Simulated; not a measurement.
**SiHO (quartet): one geometry, many settings at a displaced geometry (v1)**

Aim: run SiHO (quartet) at one geometry under a spread of methods and options, and see what each costs and gives.

The runs use an electronic-structure code, Gaussian basis; the settings change from run to run.

35 further runs of the same task are left out: 9 for a known fault of the program, 10 that didn't finish, 16 set aside as unsound or not needed.

## 1. What is computed

The geometry is a PBE0/def2-TZVP stationary point (not a proven minimum) with its atoms shifted at random (size 0.040 Å).

3 atoms, charge 0, spin multiplicity 4.

Atoms are counted from 1 here; the program's logs count them from 0.

Bond lengths: Si1–O2 1.738 Å, Si1–H3 1.507 Å. Angles: O2–Si1–H3 113.4°.

## 2. HF/cc-pVDZ

The input, in.yaml:

```yaml
crystal:
  periodic: [false, false, false]
  atoms:
    - {symbol: Si, position_ang: [-0.000758, -0.089677, 0.597306]}
    - {symbol: O, position_ang: [-0.001591, 0.080094, -1.132190]}
    - {symbol: H, position_ang: [0.046373, 1.227425, 1.328163]}
basis:
  gaussian: {orbitals: cc-pVDZ}
magnetization: {spin_polarized: false, initial_magnetization: 3}
hamiltonian: {xc: hf}
scf: {lower_state_search: light}
output: {forces: true, orbitals: {seedname: orbitals}}
```

On the command line:

```bash
$ dft run in.yaml --threads 1 --pin off --events-out ev --progress --plain --max-ram 2393MiB
```

Standard output:

```text
Functional definition: HF
  name "HF"
  cite "Fock, Z. Phys. 61, 126 (1930) doi:10.1007/BF01340294"
  parent pbe
  exchange = exact_x
  correlation = 0
357 factors; integrals over basis functions are off by at most 1.1e-3 eV
mean field evaluation 1: about -9909.8892 eV, gradient 1.6e1 eV
mean field evaluation 2: about -9909.9176 eV, gradient 1.6e1 eV
mean field evaluation 4: about -9911.7378 eV, gradient 2.9e0 eV
mean field evaluation 8: about -9911.8947 eV, gradient 6.6e-1 eV
mean field evaluation 16: about -9911.9301 eV, gradient 4.1e-5 eV
mean field evaluation 32: about -9911.9655 eV, gradient 2.3e-4 eV
mean field evaluation 64: about -9911.9302 eV, gradient 3.6e-2 eV
mean field evaluation 96: about -9907.4504 eV, gradient 2.2e1 eV
mean field evaluation 128: about -9911.9301 eV, gradient 3.2e-6 eV
mean field -9911.96553895 eV, -364.2580149850 hartree, gradient 1.3e-6 eV, S^2 3.750000; 2 other end points of the search recorded, 0 dependent functions left out
the calculation of the forces begins
reference -9911.96553895 eV, -364.2580149850 hartree; 13, 10 occupied and 24, 27 virtual orbitals, 357 factors
Total energy: -9911.96553895 eV, -364.2580149850 hartree
Atom 0 at    -0.000758    -0.089677     0.597306 Å, force     0.020091     0.557172     0.349500 eV/Å
Atom 1 at    -0.001591     0.080094    -1.132190 Å, force    -0.004044    -0.092531    -0.244718 eV/Å
Atom 2 at     0.046373     1.227425     1.328163 Å, force    -0.016047    -0.464641    -0.104782 eV/Å
Dipole moment:    -0.001741    -0.092309     0.361075 e Å
```

Run time: 0.3 s. Hardware: 1 thread of AMD EPYC 9R45, shared host.

## 3. NEVPT2(3,9)/cc-pVDZ

in.yaml: that of step 2 with these lines changed.

```diff
@@ -9,4 +9,4 @@
 magnetization: {spin_polarized: false, initial_magnetization: 3}
-hamiltonian: {xc: hf}
-scf: {lower_state_search: light}
-output: {forces: true, orbitals: {seedname: orbitals}}
+correlation: {method: sc_nevpt2, electrons: outside_noble_gas, active_space: {window: {electrons: 3, orbitals: 9}, states: [{multiplicity: 4, weights: [0.5, 1, 1]}]}}
+scf: {lower_state_search: full}
+output: {forces: true}
```

Launched as before.

Standard output, cut to the lines that bear on the results:

```text
Functional definition: HF
  name "HF"
  cite "Fock, Z. Phys. 61, 126 (1930) doi:10.1007/BF01340294"
  parent pbe
[...]
651 factors; integrals over basis functions are off by at most 1.6e-7 eV
[...]
mean field -9911.96561695 eV, -364.2580178512 hartree, gradient 1.3e-6 eV, S^2 3.750000; 16 other end points of the search recorded, 0 dependent functions left out
reference -9911.96561695 eV, -364.2580178512 hartree; 13, 10 occupied and 24, 27 virtual orbitals, 651 factors
state -9911.93409925 eV, -364.2568595971 hartree
state -9908.29505149 eV, -364.1231270585 hartree
state -9906.63650506 eV, -364.0621766017 hartree
state -9911.93409925 eV, -364.2568595971 hartree; corrected -9917.71775945 eV, -364.4694051892 hartree
state -9908.29505149 eV, -364.1231270585 hartree; corrected -9914.22689460 eV, -364.3411182722 hartree
[...]
state -9906.64940522 eV, -364.0626506738 hartree
state -9911.91865288 eV, -364.2562919535 hartree; corrected -9917.55920158 eV, -364.4635782949 hartree
state -9908.28895386 eV, -364.1229029751 hartree; corrected -9914.04739181 eV, -364.3345216664 hartree
state -9906.64940522 eV, -364.0626506738 hartree; corrected -9912.43642520 eV, -364.2753197353 hartree
state -9911.93409925 eV, -364.2568595971 hartree; corrected -9917.71775945 eV, -364.4694051892 hartree
state -9908.29505149 eV, -364.1231270585 hartree; corrected -9914.22689460 eV, -364.3411182722 hartree
state -9906.63650506 eV, -364.0621766017 hartree; corrected -9912.59978543 eV, -364.2813231130 hartree
[...]
Total energy: -9914.27422390 eV, -364.3428575919 hartree
Atom 0 at    -0.000758    -0.089677     0.597306 Å, force    -0.052907    -1.546863    -0.212571 eV/Å
Atom 1 at    -0.001591     0.080094    -1.132190 Å, force    -0.003474    -0.015928    -0.775493 eV/Å
Atom 2 at     0.046373     1.227425     1.328163 Å, force     0.056381     1.562792     0.988064 eV/Å
Dipole moment:    -0.003199    -0.126913     0.284026 e Å
```

It took 4.5 s on 1 thread of AMD EPYC 9R45, shared host.

From the report: 46 determinants; active occupations (of the averaged states) 1.00, 0.99, 0.40, 0.40, 0.20, 0.00, 0.00, 0.00, 0.00.

## 4. MRCISD+Q(relaxed)(5,5)/cc-pVDZ

The input, in.yaml:

```yaml
crystal:
  periodic: [false, false, false]
  atoms:
    - {symbol: Si, position_ang: [-0.000758, -0.089677, 0.597306]}
    - {symbol: O, position_ang: [-0.001591, 0.080094, -1.132190]}
    - {symbol: H, position_ang: [0.046373, 1.227425, 1.328163]}
basis:
  gaussian: {orbitals: cc-pVDZ}
magnetization: {spin_polarized: false, initial_magnetization: 3}
correlation: {method: fic_mrcisd_q_relaxed, electrons: outside_noble_gas, active_space: {window: {electrons: 5, orbitals: 5}}}
scf: {lower_state_search: off}
```

The command is unchanged.

Standard output, cut to the lines that bear on the results:

```text
Functional definition: HF
  name "HF"
  cite "Fock, Z. Phys. 61, 126 (1930) doi:10.1007/BF01340294"
  parent pbe
[...]
357 factors; integrals over basis functions are off by at most 1.1e-3 eV
[...]
mean field -9911.93013709 eV, -364.2567139906 hartree, gradient 2.8e-6 eV, S^2 3.750000; 0 other end points of the search recorded, 0 dependent functions left out
reference -9911.93013709 eV, -364.2567139906 hartree; 13, 10 occupied and 24, 27 virtual orbitals, 357 factors
state -9912.50854114 eV, -364.2779699471 hartree
contracted CI cycle   1: correlation -0.00000000 eV, -0.0000000000 hartree, residual 2.36e1 eV
contracted CI cycle   2: correlation -5.23631415 eV, -0.1924309958 hartree, residual 4.06e0 eV
contracted CI cycle   3: correlation -5.45279832 eV, -0.2003866421 hartree, residual 1.37e0 eV
contracted CI cycle   4: correlation -5.48210811 eV, -0.2014637572 hartree, residual 5.53e-1 eV
contracted CI cycle   5: correlation -5.48727908 eV, -0.2016537868 hartree, residual 2.42e-1 eV
contracted CI cycle   6: correlation -5.48830594 eV, -0.2016915233 hartree, residual 1.15e-1 eV
contracted CI cycle   7: correlation -5.48853711 eV, -0.2017000186 hartree, residual 4.92e-2 eV
contracted CI cycle   8: correlation -5.48857760 eV, -0.2017015065 hartree, residual 2.07e-2 eV
contracted CI cycle   9: correlation -5.48858472 eV, -0.2017017681 hartree, residual 8.36e-3 eV
contracted CI cycle  10: correlation -5.48858588 eV, -0.2017018108 hartree, residual 3.71e-3 eV
contracted CI cycle  11: correlation -5.48858612 eV, -0.2017018197 hartree, residual 1.59e-3 eV
state -9912.50854114 eV, -364.2779699471 hartree; corrected -9918.43167326 eV, -364.4956410380 hartree
Total energy: -9918.43167326 eV, -364.4956410380 hartree
Checks for a lower state left out: stability, starts, cluster_reference, orbital_swaps, neighbouring_geometries, increment
```

Wall time 0.78 s (1 thread of AMD EPYC 9R45, shared host).

From the report: 13 determinants; active occupations 1.98, 1.00, 1.00, 1.00, 0.02.

## 5. CASSCF(5,8)/cc-pVDZ

in.yaml: that of step 4 with these lines changed.

```diff
@@ -9,3 +9,3 @@
 magnetization: {spin_polarized: false, initial_magnetization: 3}
-correlation: {method: fic_mrcisd_q_relaxed, electrons: outside_noble_gas, active_space: {window: {electrons: 5, orbitals: 5}}}
-scf: {lower_state_search: off}
+correlation: {active_space: {window: {electrons: 5, orbitals: 8}}}
+output: {forces: true}
```

Same command.

Standard output, cut to the lines that bear on the results:

```text
Functional definition: HF
  name "HF"
  cite "Fock, Z. Phys. 61, 126 (1930) doi:10.1007/BF01340294"
  parent pbe
[...]
357 factors; integrals over basis functions are off by at most 1.1e-3 eV
[...]
mean field -9911.96553895 eV, -364.2580149850 hartree, gradient 2.8e-6 eV, S^2 3.750000; 11 other end points of the search recorded, 0 dependent functions left out
reference -9911.96553895 eV, -364.2580149850 hartree; 13, 10 occupied and 24, 27 virtual orbitals, 357 factors
state -9912.98774904 eV, -364.2955805129 hartree
[...]
Total energy: -9912.98774904 eV, -364.2955805129 hartree
Atom 0 at    -0.000758    -0.089677     0.597306 Å, force     0.019618     0.476504     0.941963 eV/Å
Atom 1 at    -0.001591     0.080094    -1.132190 Å, force    -0.004043    -0.026228    -0.834052 eV/Å
Atom 2 at     0.046373     1.227425     1.328163 Å, force    -0.015575    -0.450277    -0.107911 eV/Å
Dipole moment:    -0.001761    -0.088924     0.325711 e Å
```

It took 5.5 s on 1 thread of AMD EPYC 9R45, shared host.

From the report: 560 determinants; active occupations 1.97, 1.00, 1.00, 1.00, 0.02, 0.00, 0.00, 0.00.

## 6. CCSD(T) on UHF/6-31++G**

The input, in.yaml:

```yaml
crystal:
  periodic: [false, false, false]
  atoms:
    - {symbol: Si, position_ang: [-0.000758, -0.089677, 0.597306]}
    - {symbol: O, position_ang: [-0.001591, 0.080094, -1.132190]}
    - {symbol: H, position_ang: [0.046373, 1.227425, 1.328163]}
basis:
  gaussian: {orbitals: "6-31++G**"}
magnetization: {spin_polarized: true, initial_magnetization: 3}
correlation: {method: ccsd_t, electrons: all}
accuracy: high
scf: {lower_state_search: full}
```

Launched as before.

Standard output, cut to the lines that bear on the results:

```text
Functional definition: HF
  name "HF"
  cite "Fock, Z. Phys. 61, 126 (1930) doi:10.1007/BF01340294"
  parent pbe
[...]
836 factors; integrals over basis functions are off by at most 3.8e-9 eV
[...]
mean field -9911.77192875 eV, -364.2508999412 hartree, gradient 2.1e-8 eV, S^2 3.762899; 15 other end points of the search recorded, 0 dependent functions left out
determinant -9911.77192875 eV, -364.2508999412 hartree, with singles and doubles -9918.14453523 eV, -364.4850889097 hartree
determinant -9911.74145872 eV, -364.2497801882 hartree, with singles and doubles -9918.10138634 eV, -364.4835032174 hartree
determinant -9908.44742794 eV, -364.1287267899 hartree, with singles and doubles -9915.10855827 eV, -364.3735188145 hartree
determinant -9911.77192875 eV, -364.2508999412 hartree, with singles and doubles -9918.16813270 eV, -364.4859561008 hartree
determinant -9911.74145872 eV, -364.2497801882 hartree, with singles and doubles -9918.12339378 eV, -364.4843119759 hartree
reference -9911.77192875 eV, -364.2508999412 hartree; 13, 10 occupied and 35, 38 virtual orbitals, 836 factors
second order -5.71317856 eV of doubles, -0.00000000 eV of singles
cycle   1  -6.39620340 eV  change    5.4e-7 eV  update   2.0e-6
[...]
cycle  13  -6.39620287 eV  change  -7.9e-10 eV  update   1.6e-9
perturbative correction -0.14672354 eV, -0.0053919906 hartree
Total energy: -9918.31485516 eV, -364.4913480517 hartree
```

Run time: 13 s. Hardware: 1 thread of AMD EPYC 9R45, shared host; peak memory 0.26 GiB.

From the report: ⟨S²⟩ of the determinant 3.763 (pure quartet: 3.75); correlation -6.5429 eV; T1 0.015; largest double amplitude 0.02.

## 7. CISD/aug-cc-pVDZ

The input, in.yaml:

```yaml
crystal:
  periodic: [false, false, false]
  atoms:
    - {symbol: Si, position_ang: [-0.000758, -0.089677, 0.597306]}
    - {symbol: O, position_ang: [-0.001591, 0.080094, -1.132190]}
    - {symbol: H, position_ang: [0.046373, 1.227425, 1.328163]}
basis:
  gaussian: {orbitals: aug-cc-pVDZ, point_charges: [{charge: 1.00, position_ang: [2.861, 0.799, -0.845]}]}
magnetization: {spin_polarized: false, initial_magnetization: 3}
hamiltonian: {pseudopotentials: {relativity: scalar}}
correlation: {active_space: {ras: {orbitals: [4, 3, 46], electrons: 11, max_holes: 2, max_particles: 2}, fixed_orbitals: true}}
output: {forces: true}
```

The command is unchanged.

Standard output, cut to the lines that bear on the results:

```text
Functional definition: HF
  name "HF"
  cite "Fock, Z. Phys. 61, 126 (1930) doi:10.1007/BF01340294"
  parent pbe
[...]
582 factors; integrals over basis functions are off by at most 8.4e-4 eV
[...]
mean field -9928.93098814 eV, -364.8814837429 hartree, gradient 2.0e-6 eV, S^2 3.750000; 7 other end points of the search recorded, 0 dependent functions left out
reference -9928.93098814 eV, -364.8814837429 hartree; 13, 10 occupied and 46, 49 virtual orbitals, 582 factors
state -9935.30930619 eV, -365.1158826081 hartree
[...]
Total energy: -9935.30930619 eV, -365.1158826081 hartree
Relativity: scalar
Atom 0 at    -0.000758    -0.089677     0.597306 Å, force     0.716212     0.073755     0.939771 eV/Å
Atom 1 at    -0.001591     0.080094    -1.132190 Å, force     0.050181     0.320524    -0.919580 eV/Å
Atom 2 at     0.046373     1.227425     1.328163 Å, force    -0.151780    -0.138923    -0.264958 eV/Å
Dipole moment:    -0.589532    -0.176392     0.469650 e Å
```

Run time: 18 s. Hardware: 1 thread of AMD EPYC 9R45, shared host; peak memory 0.48 GiB.

From the report: 451,360 determinants.

## 8. All runs side by side

Where basis and cores are those of an earlier UCCSDT(Q)/cc-pVDZ run (-9918.4815 eV), and the state is the same kind, the miss against it is given.

```csv
level,correlated,functions,energy (eV),from UCCSDT(Q) (meV),time
HF/cc-pVDZ,,37,-9911.9655,6515.9,0.3 s
"NEVPT2(3,9)/cc-pVDZ (mean of several states)",outside noble gas,37,-9914.2742,,4.5 s
"MRCISD+Q(relaxed)(5,5)/cc-pVDZ",outside noble gas,37,-9918.4317,49.8,0.78 s
"CASSCF(5,8)/cc-pVDZ",,37,-9912.9877,5493.7,5.5 s
CCSD(T) on UHF/6-31++G**,all,48,-9918.3149,,13 s
"CISD/aug-cc-pVDZ (beside a point charge, relativity set)",valence,59,-9935.3093,,18 s
```

## 9. Summary of results

| quantity | value |
| --- | --- |
| runs | 6 |
| quickest | HF/cc-pVDZ, 0.3 s |
| slowest | CISD/aug-cc-pVDZ (beside a point charge, relativity set), 18 s |

What this shows: Total energies in different bases, with other cores or another treatment of relativity can't be set against each other. CISD/aug-cc-pVDZ (beside a point charge, relativity set) took 60 times as long as HF/cc-pVDZ; the jobs differ in more than the method. Hartree-Fock, CASSCF and CASCI lack dynamic correlation by design.
